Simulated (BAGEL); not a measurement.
# C2H3FO (acetyl fluoride): B3LYP/6-31G(d) (density fitting with cc-pvqz-jkfit, spherical functions)

What is the energy change on altering one bond length of C2H3FO (acetyl fluoride) at B3LYP/6-31G* (density fitting with cc-pvqz-jkfit, spherical functions)? 

The calculation is run with BAGEL 1.2.2.

**The experiment to reproduce.**

From NIST CCCBDB, for the gas: dipole moment 2.96 D.

How close the calculation comes is told below.

**1. The structure to begin with**

C2H3FO: 7 atoms, total charge 0, spin state singlet. SMILES: `CC(=O)F`. The shape is that of a PBE0-D4/def2-TZVP optimisation.

Bond lengths: C1–C2 1.488 Å, C2–O3 1.179 Å, C2–F4 1.351 Å, C1–H5 1.087 Å, C1–H6 1.092 Å, C1–H7 1.092 Å. Angles: C1–C2–O3 129.2°, C1–C2–F4 110.5°, O3–C2–F4 120.2°, C2–C1–H5 109.9°, C2–C1–H6 109.4°, C2–C1–H7 109.4°, H5–C1–H6 110.4°, H5–C1–H7 110.4°, H6–C1–H7 107.3°.

**2. A single-point energy at B3LYP/6-31G(d) (density fitting with cc-pvqz-jkfit, spherical functions)**

dft.json reads:

```json
{ "bagel": [

{
  "title": "molecule",
  "basis": "6-31gs.json",
  "df_basis": "cc-pvqz-jkfit",
  "angstrom": true,
  "geometry": [
    { "atom": "C", "xyz": [       0.485310,       0.015050,       0.443640 ] },
    { "atom": "C", "xyz": [      -0.694890,      -0.034350,      -0.460580 ] },
    { "atom": "O", "xyz": [      -1.835410,      -0.165690,      -0.191770 ] },
    { "atom": "F", "xyz": [      -0.310690,       0.097630,      -1.749400 ] },
    { "atom": "H", "xyz": [       0.165320,      -0.091900,       1.476660 ] },
    { "atom": "H", "xyz": [       1.180650,      -0.783140,       0.176830 ] },
    { "atom": "H", "xyz": [       1.009710,       0.962410,       0.304610 ] }
  ]
},

{ "title": "ks", "xc_func": "b3lyp" },

{ "title": "print", "file": "orbitals.molden", "orbitals": true }

]}
```

The basis set 6-31G* is read from a file made from the Basis Set Exchange's data (not shown).

Command:

```sh
$ BAGEL_NUM_THREADS=1 BAGEL dft.json > dft.out
```

Standard output:

```text
* using 1 threads per process

  ===============================================================
  ===============================================================

  *** Geometry ***

  { "atom" : "C", "xyz" : [      0.917103,      0.028440,      0.838358 ] },
  { "atom" : "C", "xyz" : [     -1.313152,     -0.064912,     -0.870370 ] },
  { "atom" : "O", "xyz" : [     -3.468422,     -0.313109,     -0.362393 ] },
  { "atom" : "F", "xyz" : [     -0.587119,      0.184494,     -3.305887 ] },
  { "atom" : "H", "xyz" : [      0.312410,     -0.173666,      2.790483 ] },
  { "atom" : "H", "xyz" : [      2.231105,     -1.479920,      0.334160 ] },
  { "atom" : "H", "xyz" : [      1.908075,      1.818691,      0.575629 ] },

  Number of auxiliary basis functions:      577

  Since a DF basis is specified, we compute 2- and 3-index integrals:
    o Being stored without compression. Storage requirement is 0.018 GB

  Number of basis functions:       62
  Number of electrons      :       32

    * METHOD: MOLECULE                             0.23

  *** Kohn-Sham DFT ***

    * Removing 12547 points whose weight is below 1.00e-10
    * Grid points: 91795

  === Nuclear Repulsion ===
   119.2333009203

       - DIIS with orbital gradients will be used.

  === KS iteration (b3lyp / 6-31gs.json) ===
      0       -219.14121979          0.16223225           0.29
      1       -166.52635818          0.19127094           0.19
      2       -216.72538518          0.19112652           0.22
      3       -237.57438044          0.14348552           0.18
      4       -240.46029873          0.17268637           0.18
      5       -241.72799359          0.16950133           0.18
      6       -251.36717032          0.07426593           0.18
      7       -231.29913160          0.19685552           0.19
      8       -252.98617150          0.01860979           0.19
      9       -253.05860047          0.01174879           0.20
     10       -253.08459240          0.00369803           0.21
     11       -253.08645645          0.00233320           0.19
     12       -253.08786450          0.00039021           0.21
     13       -253.08790469          0.00004741           0.24
     14       -253.08790523          0.00000919           0.21
     15       -253.08790525          0.00000329           0.21
     16       -253.08790525          0.00000060           0.18
     17       -253.08790525          0.00000053           0.19
     18       -253.08790525          0.00000009           0.19
     19       -253.08790525          0.00000003           0.19
     20       -253.08790525          0.00000002           0.19
     21       -253.08790525          0.00000000           0.19
    * SCF iteration converged.

    * Permanent dipole moment:
           (   -0.991077,    -0.064487,    -0.444680) a.u.

    * METHOD: KS                                   4.71

    * METHOD: PRINT                                0.00

  ===============================================================
```

Wall time 5.4 s (1 thread of Intel Xeon 6975P-C (Granite Rapids), shared host); peak memory 0.29 GiB.

**3. The distorted shape at the same level**

calc.json reads:

```json
{ "bagel" : [

{
  "title" : "molecule",
  "basis" : "6-31gs.json",
  "df_basis" : "cc-pvqz-jkfit",
  "angstrom" : true,
  "geometry" : [
    { "atom" : "C", "xyz" : [    0.276708,    0.254507,    0.523683 ] },
    { "atom" : "C", "xyz" : [   -0.903492,    0.205107,   -0.380537 ] },
    { "atom" : "O", "xyz" : [   -2.044012,    0.073767,   -0.111727 ] },
    { "atom" : "F", "xyz" : [   -0.519292,    0.337087,   -1.669357 ] },
    { "atom" : "H", "xyz" : [   -0.043282,    0.147557,    1.556703 ] },
    { "atom" : "H", "xyz" : [    1.180650,   -0.783140,    0.176830 ] },
    { "atom" : "H", "xyz" : [    0.801108,    1.201867,    0.384653 ] }
  ]
},
{
  "title" : "ks",
  "xc_func" : "b3lyp"
},
{
  "title" : "print",
  "file" : "orbitals.molden",
  "orbitals" : true
}

]}
```

The basis set 6-31G* is read from a file made from the Basis Set Exchange's data (not shown).

Command:

```sh
$ BAGEL_NUM_THREADS=1 BAGEL calc.json > calc.out
```

Standard output:

```text
* using 1 threads per process

  ===============================================================
  ===============================================================

  *** Geometry ***

  { "atom" : "C", "xyz" : [      0.522902,      0.480949,      0.989617 ] },
  { "atom" : "C", "xyz" : [     -1.707352,      0.387596,     -0.719111 ] },
  { "atom" : "O", "xyz" : [     -3.862623,      0.139399,     -0.211133 ] },
  { "atom" : "F", "xyz" : [     -0.981320,      0.637002,     -3.154628 ] },
  { "atom" : "H", "xyz" : [     -0.081791,      0.278842,      2.941742 ] },
  { "atom" : "H", "xyz" : [      2.231105,     -1.479920,      0.334160 ] },
  { "atom" : "H", "xyz" : [      1.513875,      2.271199,      0.726889 ] },

  Number of auxiliary basis functions:      577

  Since a DF basis is specified, we compute 2- and 3-index integrals:
    o Being stored without compression. Storage requirement is 0.018 GB

  Number of basis functions:       62
  Number of electrons      :       32

    * METHOD: MOLECULE                             0.21

  *** Kohn-Sham DFT ***

    * Removing 12130 points whose weight is below 1.00e-10
    * Grid points: 92212

  === Nuclear Repulsion ===
   118.1137407725

       - DIIS with orbital gradients will be used.

  === KS iteration (b3lyp / 6-31gs.json) ===
      0       -219.47774317          0.16099578           0.20
      1       -167.70112762          0.18785675           0.20
      2       -217.16065671          0.19064281           0.20
      3       -237.47105898          0.14321933           0.24
      4       -239.82095643          0.16710301           0.20
      5       -241.13191579          0.16641730           0.20
      6       -246.67947435          0.13359588           0.22
      7       -171.51592324          0.20759497           0.20
      8       -252.20389066          0.05309339           0.20
      9       -252.23960607          0.06160288           0.23
     10       -252.93115070          0.02073672           0.28
     11       -253.00729847          0.01233569           0.27
     12       -253.04496110          0.00472096           0.28
     13       -253.05064384          0.00148782           0.23
     14       -253.05128308          0.00033722           0.19
     15       -253.05131189          0.00016882           0.17
     16       -253.05131729          0.00005915           0.18
     17       -253.05131819          0.00001277           0.20
     18       -253.05131818          0.00001431           0.19
     19       -253.05131823          0.00000146           0.17
     20       -253.05131823          0.00000041           0.18
     21       -253.05131823          0.00000007           0.18
     22       -253.05131823          0.00000002           0.19
     23       -253.05131823          0.00000001           0.19
    * SCF iteration converged.

    * Permanent dipole moment:
           (   -0.948030,    -0.104903,    -0.456382) a.u.

    * METHOD: KS                                   5.28

    * METHOD: PRINT                                0.00

  ===============================================================
```

Wall time 6 s (1 thread of Intel Xeon 6975P-C (Granite Rapids), shared host); peak memory 0.29 GiB.

**4. Outcome**

Level: B3LYP/6-31G* (density fitting with cc-pvqz-jkfit, spherical functions).

| quantity | value |
| --- | --- |
| first shape: total energy | -253.08791 Eh |
| first shape: dipole moment | 2.77 D |
| first shape: HOMO energy | -8.29 eV |
| first shape: LUMO energy | -0.23 eV |
| first shape: HOMO–LUMO gap | 8.06 eV |
| distorted shape: total energy | -253.05132 Eh |
| distorted shape: dipole moment | 2.69 D |
| distorted shape: HOMO energy | -8.33 eV |
| distorted shape: LUMO energy | -0.78 eV |
| distorted shape: HOMO–LUMO gap | 7.55 eV |
| energy change with the C1–H6 bond stretched from 1.092 to 1.419 Å | 0.996 eV |

With the C1–H6 bond stretched from 1.092 to 1.419 Å the energy rises by 1.00 eV (96.1 kJ/mol). The first shape isn't relaxed at this level, so the change isn't measured from a minimum. Experiment gives 2.96 D for the dipole moment (NIST CCCBDB), so the computed value is 0.19 D (7 %) too low.
